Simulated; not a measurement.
**The oxygen atom (triplet): density functionals in aug-cc-pVTZ**

What do functionals of several rungs give for the oxygen atom (triplet)?

The runs use an electronic-structure code, Gaussian basis; aug-cc-pVTZ, all electrons in the functionals, frozen cores in the correlation of double hybrids and RPA.

Plan: SPW92, PBE, BLYP, revPBE, r2SCAN, B97M-V, PBE0, B3LYP, r2SCANh, r2SCAN0, BHLYP, CAM-B3LYP, wB97X-V, wB97M-V, HSE06, B2PLYP, PBE-QIDH, RPA-PBE.

### 1 The atom

A free atom, in its lowest state of this spin that the program finds.

1 atom, charge 0, spin multiplicity 3.

No dispersion term is added; B97M-V, wB97X-V, wB97M-V hold VV10 nonlocal correlation. B3LYP takes the VWN-RPA correlation. HSE06 is the plane-wave form.

### 2 SPW92 (unrestricted)

in.yaml

```yaml
crystal:
  periodic: [false, false, false]
  atoms:
    - {symbol: O, position_ang: [0.000000, 0.000000, 0.000000]}
basis:
  gaussian: {orbitals: aug-cc-pVTZ}
magnetization: {spin_polarized: true, initial_magnetization: 2}
hamiltonian: {xc: {name: SPW92}}
```

Launch:

```console
dft run in.yaml --threads 1 --pin off --events-out ev --progress --plain --max-ram 2393MiB
```

The program printed:

```text
Functional definition: SPW92
  name "SPW92"
  cite "Dirac, Proc. Camb. Phil. Soc. 26, 376 (1930) doi:10.1017/S0305004100016108"
  cite "Slater, Phys. Rev. 81, 385 (1951) doi:10.1103/PhysRev.81.385"
  cite "Perdew & Wang, Phys. Rev. B 45, 13244 (1992) doi:10.1103/PhysRevB.45.13244"
  exchange = slater_x
  correlation = pw_c
219 factors; their error is unknown
mean field evaluation 1: about -2027.5710 eV, gradient 9.6e0 eV
mean field evaluation 2: about -2027.5148 eV, gradient 1.0e1 eV
mean field evaluation 4: about -2027.8441 eV, gradient 2.5e-2 eV
mean field evaluation 8: about -2027.8404 eV, gradient 2.7e-4 eV
mean field evaluation 16: about -2027.8404 eV, gradient 4.3e-6 eV
mean field -2027.84036737 eV, -74.5217589813 hartree, gradient 2.3e-5 eV, S^2 2.003967; 2 other end points of the search recorded, 0 dependent functions left out
reference -2027.84040253 eV, -74.5217602733 hartree; 5, 3 occupied and 41, 43 virtual orbitals, 219 factors
Total energy: -2027.84040253 eV, -74.5217602733 hartree
```

It took 0.15 s on 1 thread of Intel Xeon 6975P-C, shared host.

From the report: ⟨S²⟩ of the determinant 2.004 (pure triplet: 2.00).

### 3 PBE (unrestricted)

Edit in.yaml of step 2 so:

```diff
@@ -7,2 +7,3 @@
 magnetization: {spin_polarized: true, initial_magnetization: 2}
-hamiltonian: {xc: {name: SPW92}}
+hamiltonian: {xc: {name: PBE}}
+output: {orbitals: {seedname: orbitals}}
```

Same command.

The program printed:

```text
Functional definition: PBE
  name "PBE"
  cite "Perdew, Burke & Ernzerhof, Phys. Rev. Lett. 77, 3865 (1996) doi:10.1103/PhysRevLett.77.3865"
  parent pbe
  parameter kappa = 0.804
  parameter beta = 0.06672455060314922
  exchange = pbe_x(kappa = kappa, mu = beta*pi^2/3)
  correlation = pbe_c(beta = beta)
219 factors; their error is unknown
mean field evaluation 1: about -2040.7575 eV, gradient 1.0e1 eV
mean field evaluation 2: about -2040.7224 eV, gradient 1.0e1 eV
mean field evaluation 4: about -2041.0695 eV, gradient 3.2e-2 eV
mean field evaluation 8: about -2041.0660 eV, gradient 6.8e-4 eV
mean field evaluation 16: about -2041.0660 eV, gradient 1.1e-2 eV
mean field evaluation 32: about -2041.0660 eV, gradient 1.6e-4 eV
mean field -2041.06601875 eV, -75.0077927049 hartree, gradient 8.0e-6 eV, S^2 2.003244; 4 other end points of the search recorded, 0 dependent functions left out
reference -2041.06605793 eV, -75.0077941448 hartree; 5, 3 occupied and 41, 43 virtual orbitals, 219 factors
Total energy: -2041.06605793 eV, -75.0077941448 hartree
```

Wall time 0.33 s (1 thread of Intel Xeon 6975P-C, shared host).

From the report: ⟨S²⟩ of the determinant 2.003 (pure triplet: 2.00).

### 4 BLYP (unrestricted)

Edit in.yaml of step 3 so:

```diff
@@ -7,3 +7,2 @@
 magnetization: {spin_polarized: true, initial_magnetization: 2}
-hamiltonian: {xc: {name: PBE}}
-output: {orbitals: {seedname: orbitals}}
+hamiltonian: {xc: {name: BLYP}}
```

Launched as before.

The program printed:

```text
Functional definition: BLYP
  name "BLYP"
  cite "Becke, Phys. Rev. A 38, 3098 (1988) doi:10.1103/PhysRevA.38.3098"
  cite "Lee, Yang & Parr, Phys. Rev. B 37, 785 (1988) doi:10.1103/PhysRevB.37.785"
  parameter beta = 0.0042
  parameter a = 0.04918
  parameter b = 0.132
  parameter c = 0.2533
  parameter d = 0.349
  exchange = b88_x(beta = beta)
  correlation = lyp_c(a = a, b = b, c = c, d = d)
219 factors; their error is unknown
mean field evaluation 1: about -2042.7868 eV, gradient 1.1e1 eV
mean field evaluation 2: about -2042.6802 eV, gradient 1.2e1 eV
mean field evaluation 4: about -2043.1272 eV, gradient 2.9e-2 eV
mean field evaluation 8: about -2043.1237 eV, gradient 6.2e-4 eV
mean field evaluation 16: about -2043.1237 eV, gradient 1.2e-2 eV
mean field evaluation 32: about -2043.1237 eV, gradient 1.1e-4 eV
mean field -2043.12367190 eV, -75.0834100632 hartree, gradient 1.1e-5 eV, S^2 2.003389; 6 other end points of the search recorded, 0 dependent functions left out
reference -2043.12390260 eV, -75.0834185413 hartree; 5, 3 occupied and 41, 43 virtual orbitals, 219 factors
Total energy: -2043.12390260 eV, -75.0834185413 hartree
```

It took 0.48 s on 1 thread of Intel Xeon 6975P-C, shared host.

From the report: ⟨S²⟩ of the determinant 2.003 (pure triplet: 2.00).

### 5 revPBE (unrestricted)

Edit in.yaml of step 4 so:

```diff
@@ -7,2 +7,2 @@
 magnetization: {spin_polarized: true, initial_magnetization: 2}
-hamiltonian: {xc: {name: BLYP}}
+hamiltonian: {xc: {name: revPBE}}
```

Launched as before.

The program printed:

```text
Functional definition: revPBE
  name "revPBE"
  cite "Zhang & Yang, Phys. Rev. Lett. 80, 890 (1998) doi:10.1103/PhysRevLett.80.890"
  cite "Perdew, Burke & Ernzerhof, Phys. Rev. Lett. 77, 3865 (1996) doi:10.1103/PhysRevLett.77.3865"
  parameter kappa = 1.245
  parameter beta = 0.06672455060314922
  exchange = pbe_x(kappa = kappa, mu = beta*pi^2/3)
  correlation = pbe_c(beta = beta)
219 factors; their error is unknown
mean field evaluation 1: about -2042.4384 eV, gradient 1.0e1 eV
mean field evaluation 2: about -2042.4174 eV, gradient 9.8e0 eV
mean field evaluation 4: about -2042.7430 eV, gradient 3.3e-2 eV
mean field evaluation 8: about -2042.7395 eV, gradient 6.5e-4 eV
mean field evaluation 16: about -2042.7395 eV, gradient 1.2e-2 eV
mean field evaluation 32: about -2042.7395 eV, gradient 1.8e-4 eV
mean field -2042.73947420 eV, -75.0692910583 hartree, gradient 2.0e-6 eV, S^2 2.003505; 2 other end points of the search recorded, 0 dependent functions left out
reference -2042.73952272 eV, -75.0692928415 hartree; 5, 3 occupied and 41, 43 virtual orbitals, 219 factors
Total energy: -2042.73952272 eV, -75.0692928415 hartree
```

Run time: 0.27 s. Hardware: 1 thread of Intel Xeon 6975P-C, shared host.

From the report: ⟨S²⟩ of the determinant 2.004 (pure triplet: 2.00).

### 6 r2SCAN (unrestricted)

Edit in.yaml of step 5 so:

```diff
@@ -7,2 +7,2 @@
 magnetization: {spin_polarized: true, initial_magnetization: 2}
-hamiltonian: {xc: {name: revPBE}}
+hamiltonian: {xc: {name: r2SCAN}}
```

Launched as before.

The program printed:

```text
Functional definition: r2SCAN
  name "r2SCAN"
  cite "Furness, Kaplan, Ning, Perdew & Sun, J. Phys. Chem. Lett. 11, 8208 (2020) doi:10.1021/acs.jpclett.0c02405"
  cite "Furness, Kaplan, Ning, Perdew & Sun, J. Phys. Chem. Lett. 11, 9248 (2020) doi:10.1021/acs.jpclett.0c03077"
  parent r2scan
  parameter k0 = 0.174
  parameter k1 = 0.065
  parameter a1 = 4.9479
  exchange = r2scan_x(k0 = k0, k1 = k1, a1 = a1)
  correlation = r2scan_c
219 factors; their error is unknown
mean field evaluation 1: about -2042.1387 eV, gradient 9.6e0 eV
mean field evaluation 2: about -2042.2566 eV, gradient 6.7e0 eV
mean field evaluation 4: about -2042.3954 eV, gradient 4.4e-2 eV
mean field evaluation 8: about -2042.3939 eV, gradient 2.3e-3 eV
mean field -2042.39393279 eV, -75.0565926455 hartree, gradient 1.7e-5 eV, S^2 2.005743; 0 other end points of the search recorded, 0 dependent functions left out
reference -2042.39394901 eV, -75.0565932417 hartree; 5, 3 occupied and 41, 43 virtual orbitals, 219 factors
Total energy: -2042.39394901 eV, -75.0565932417 hartree
```

Wall time 0.36 s (1 thread of Intel Xeon 6975P-C, shared host).

From the report: ⟨S²⟩ of the determinant 2.006 (pure triplet: 2.00).

### 7 B97M-V (unrestricted)

Edit in.yaml of step 6 so:

```diff
@@ -7,2 +7,2 @@
 magnetization: {spin_polarized: true, initial_magnetization: 2}
-hamiltonian: {xc: {name: r2SCAN}}
+hamiltonian: {xc: {name: B97M-V}}
```

The command is unchanged.

The program printed, shortened:

```text
Functional definition: B97M-V
  name "B97M-V"
  cite "Mardirossian & Head-Gordon, J. Chem. Phys. 142, 074111 (2015) doi:10.1063/1.4907719"
  cite "Becke, J. Chem. Phys. 107, 8554 (1997) doi:10.1063/1.475007"
  cite "Vydrov & Van Voorhis, J. Chem. Phys. 133, 244103 (2010) doi:10.1063/1.3521275"
  # Of w^i u^j: cxij and so on, Table III.
[...]
  gx(w, u) = cx00 + cx01*u + cx02*u^2 + (cx10 + cx11*u)*w
  gss(w, u) = css00 + css02*u^2 + css10*w + (css32*w^3 + css42*w^4)*u^2
  gos(w, u) = cos00 + cos01*u + cos03*u^3 + cos10*w + cos32*w^3*u^2
[...]
      + integral(e_c_pw_mod_opposite_spin*gos(b97_w_opposite, b97_u_opposite)) + vv10(b, c)
219 factors; their error is unknown
[...]
mean field -2042.74643131 eV, -75.0695467275 hartree, gradient 1.9e-5 eV, S^2 2.006842; 0 other end points of the search recorded, 0 dependent functions left out
reference -2042.74648868 eV, -75.0695488358 hartree; 5, 3 occupied and 41, 43 virtual orbitals, 219 factors
Total energy: -2042.74648868 eV, -75.0695488358 hartree
```

Run time: 0.36 s. Hardware: 1 thread of Intel Xeon 6975P-C, shared host.

From the report: ⟨S²⟩ of the determinant 2.007 (pure triplet: 2.00).

### 8 PBE0 (unrestricted)

Edit in.yaml of step 7 so:

```diff
@@ -7,2 +7,3 @@
 magnetization: {spin_polarized: true, initial_magnetization: 2}
-hamiltonian: {xc: {name: B97M-V}}
+hamiltonian: {xc: {name: PBE0}}
+output: {orbitals: {seedname: orbitals}}
```

Launched as before.

The program printed:

```text
Functional definition: PBE0
  name "PBE0"
  cite "Adamo & Barone, J. Chem. Phys. 110, 6158 (1999) doi:10.1063/1.478522"
  cite "Perdew, Burke & Ernzerhof, Phys. Rev. Lett. 77, 3865 (1996) doi:10.1103/PhysRevLett.77.3865"
  parent pbe
  parameter a = 0.25
  parameter kappa = 0.804
  parameter beta = 0.06672455060314922
  exchange = (1 - a)*pbe_x(kappa = kappa, mu = beta*pi^2/3) + a*exact_x
  correlation = pbe_c(beta = beta)
219 factors; their error is unknown
mean field evaluation 1: about -2041.1353 eV, gradient 7.7e0 eV
mean field evaluation 2: about -2041.2499 eV, gradient 3.9e0 eV
mean field evaluation 4: about -2041.2983 eV, gradient 5.6e-2 eV
mean field evaluation 8: about -2041.2969 eV, gradient 1.2e-3 eV
mean field -2041.29687501 eV, -75.0162765159 hartree, gradient 8.5e-6 eV, S^2 2.003973; 0 other end points of the search recorded, 0 dependent functions left out
reference -2041.29690382 eV, -75.0162775745 hartree; 5, 3 occupied and 41, 43 virtual orbitals, 219 factors
Total energy: -2041.29690382 eV, -75.0162775745 hartree
```

It took 0.18 s on 1 thread of Intel Xeon 6975P-C, shared host.

From the report: ⟨S²⟩ of the determinant 2.004 (pure triplet: 2.00).

### 9 B3LYP (unrestricted)

Edit in.yaml of step 8 so:

```diff
@@ -7,3 +7,2 @@
 magnetization: {spin_polarized: true, initial_magnetization: 2}
-hamiltonian: {xc: {name: PBE0}}
-output: {orbitals: {seedname: orbitals}}
+hamiltonian: {xc: {name: B3LYP}}
```

Same command.

The program printed:

```text
Functional definition: B3LYP
  name "B3LYP"
  cite "Stephens, Devlin, Chabalowski & Frisch, J. Phys. Chem. 98, 11623 (1994) doi:10.1021/j100096a001"
  cite "Becke, Phys. Rev. A 38, 3098 (1988) doi:10.1103/PhysRevA.38.3098"
  cite "Lee, Yang & Parr, Phys. Rev. B 37, 785 (1988) doi:10.1103/PhysRevB.37.785"
  cite "Vosko, Wilk & Nusair, Can. J. Phys. 58, 1200 (1980) doi:10.1139/p80-159"
  parameter a0 = 0.2
  parameter ax = 0.72
  parameter ac = 0.81
  exchange = (1 - a0 - ax)*slater_x + ax*b88_x + a0*exact_x
  correlation = (1 - ac)*vwn_rpa_c + ac*lyp_c
219 factors; their error is unknown
mean field evaluation 1: about -2043.2304 eV, gradient 8.3e0 eV
mean field evaluation 2: about -2043.3200 eV, gradient 5.6e0 eV
mean field evaluation 4: about -2043.4184 eV, gradient 4.6e-2 eV
mean field evaluation 8: about -2043.4165 eV, gradient 7.9e-4 eV
mean field -2043.41648582 eV, -75.0941707764 hartree, gradient 6.5e-5 eV, S^2 2.003916; 0 other end points of the search recorded, 0 dependent functions left out
reference -2043.41665931 eV, -75.0941771522 hartree; 5, 3 occupied and 41, 43 virtual orbitals, 219 factors
Total energy: -2043.41665931 eV, -75.0941771522 hartree
```

Wall time 0.18 s (1 thread of Intel Xeon 6975P-C, shared host).

From the report: ⟨S²⟩ of the determinant 2.004 (pure triplet: 2.00).

### 10 r2SCANh (unrestricted)

Edit in.yaml of step 9 so:

```diff
@@ -7,2 +7,2 @@
 magnetization: {spin_polarized: true, initial_magnetization: 2}
-hamiltonian: {xc: {name: B3LYP}}
+hamiltonian: {xc: {name: r2SCANh}}
```

Launched as before.

The program printed:

```text
Functional definition: r2SCANh
  name "r2SCANh"
  cite "Bursch, Neugebauer, Ehlert & Grimme, J. Chem. Phys. 156, 134105 (2022) doi:10.1063/5.0086040"
  cite "Furness, Kaplan, Ning, Perdew & Sun, J. Phys. Chem. Lett. 11, 8208 (2020) doi:10.1021/acs.jpclett.0c02405"
  cite "Furness, Kaplan, Ning, Perdew & Sun, J. Phys. Chem. Lett. 11, 9248 (2020) doi:10.1021/acs.jpclett.0c03077"
  parent r2scan
  parameter a = 0.1
  parameter k0 = 0.174
  parameter k1 = 0.065
  parameter a1 = 4.9479
  exchange = (1 - a)*r2scan_x(k0 = k0, k1 = k1, a1 = a1) + a*exact_x
  correlation = r2scan_c
219 factors; their error is unknown
mean field evaluation 1: about -2042.1583 eV, gradient 8.8e0 eV
mean field evaluation 2: about -2042.2935 eV, gradient 4.8e0 eV
mean field evaluation 4: about -2042.3662 eV, gradient 5.4e-2 eV
mean field evaluation 8: about -2042.3652 eV, gradient 1.5e-4 eV
mean field -2042.36524551 eV, -75.0555384076 hartree, gradient 2.9e-5 eV, S^2 2.005845; 0 other end points of the search recorded, 0 dependent functions left out
reference -2042.36526001 eV, -75.0555389404 hartree; 5, 3 occupied and 41, 43 virtual orbitals, 219 factors
Total energy: -2042.36526001 eV, -75.0555389404 hartree
```

It took 0.39 s on 1 thread of Intel Xeon 6975P-C, shared host.

From the report: ⟨S²⟩ of the determinant 2.006 (pure triplet: 2.00).

(Continued in part 2 of 2.)
